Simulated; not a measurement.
Candidates compared on computed values. Bulk modulus and its pressure derivative give the pressure that a small compression needs; a soft, simple solid makes a sensitive pressure gauge, a stiff one a good anvil or seat.

MgO serves as the reference. Hydrostatic compression by 2 % of the volume (V₀/V = 1.0204), no change of phase.

Levels of theory: B₀, B₀′: r²SCAN, Birch–Murnaghan fit of energy against volume; volume per atom: r²SCAN, relaxed cell.

Model phases, started by placing the elements on a structure type or from a typed cell, with no claim that they are known: SnSe (rock salt). Runs started from generated or typed cells of the structure named: TiC; MgO. No claim is made that these are known or stable phases: TaN (P-62m, hP6). Spin–orbit coupling is left out unless named.

Working rules: linear estimate = B₀ × compression; P = (B₀/B₀′)[(V₀/V)^B₀′ − 1]; modulus under load = B₀ + B₀′P; relative pressure = P/P_ref.

```tsv
crystal	B₀ (GPa)	B₀′	V (Å³/atom)	measured B₀ (GPa)	linear estimate (GPa)	Murnaghan pressure (GPa)	modulus there (GPa)	pressure (relative)
KF (rock salt)	35.3	4.9	18.80	34.2	0.71	0.7493	39.0	0.21
SnSe (rock salt)	52.9	4.2	27.20	–	1.1	0.7248	55.9	0.21
LiF (rock salt)	77.4	4.2	7.94	76.3	1.5	1.631	84.3	0.46
AgCl (rock salt)	50.5	5.2	21.31	–	1.0	1.075	56.1	0.31
TiC (rock salt)	262	4.0	10.13	–	5.2	5.511	284	1.57
MgO (rock salt), reference	167	4.1	9.29	170	3.3	3.516	181	1.00
TaN (P-62m, hP6)	325	4.3	11.36	–	6.5	6.857	354	1.95
```

Task: Check the column «Murnaghan pressure (GPa)» against the rules: one row is wrong, and what depends on it inherits the slip. Find and correct it.

Result: The row of SnSe (rock salt) shows 0.7248. From its own inputs, P = (52.9/4.2) × (1.0204^4.2 − 1) = 1.115 GPa. Carried on: modulus there: 52.9 + 4.2 × 1.115 = 57.6 GPa; relative pressure: 1.115/3.516 = 0.32. The other rows agree with the rules.

With the correction: Ranking by relative pressure, highest first: TaN (P-62m, hP6) (1.95 ± 0.098), TiC (1.57 ± 0.079), MgO (1.00 ± 0.050), LiF (0.46 ± 0.023), SnSe (rock salt) (0.32 ± 0.016) ≈ AgCl (0.31 ± 0.015), KF (0.21 ± 0.011). The ± follows from allowances picked for this note (B₀ 5 %, B₀′ 0.4), carried to first order and added in quadrature, each row's own inputs moving alone; ≈ joins neighbours closer than their two ± added in quadrature.

B₀, computed minus measured: KF +3 %, LiF +1 %, MgO −2 %. With the measured B₀ in place of the computed one, relative pressure becomes MgO 1.00, LiF 0.45, KF 0.20, the same order as before. The measured values are not all on one basis (see the sources).

B₀′ is the least certain number of such a fit, often by half a unit. Where several phases of a formula are at hand, those over 0.1 eV/atom above the lowest were not drawn (by r²SCAN where it compared them, else by the largest value; a layered or molecular lowest phase counts only with a dispersion term); other phases could lie lower still. Each row is the phase named, which need not be the stable one under ambient conditions. Rows were sampled with a lean to familiar crystals, related or not, whatever their agreement with measurement; tables with many equal figures were not kept. Limits of the draw: no layered crystals, B₀′ of 2 to 8; no unfamiliar magnets, and cubic perovskites only if shown or known to be stable. As a rule kept out of such tables: 4f compounds, open-shell compounds run without a Hubbard term, cells found unstable in the tests at hand, cells close to a higher symmetry, and runs set to a pressure or over 12 % in volume from the crystal's fullest run. A dash marks a value that is not given here.

A measured value of the kinds listed is shown where the reference table holds a checked lead value of that kind for the structure, not marked there as doubtful, approximate or recalled, whatever its agreement with ours; values from the Materials Project, the COD, web pages and sources after 2024 are not used, and direct gaps only where our runs find the gap direct. Sources of the measured entries: KF B₀ (0 K or low temperature; 4 K), as given in Doll et al. 1997, arXiv:cond-mat/9707218. LiF B₀ (static lattice; 0 K value with the zero-point phonon effect removed), MgO B₀ (static lattice; 0 K value with the zero-point phonon effect removed), as given in Mejia-Rodriguez et al. 2018, arXiv:1807.09216. Differences from them hold thermal and zero-point effects unless the basis says static lattice.
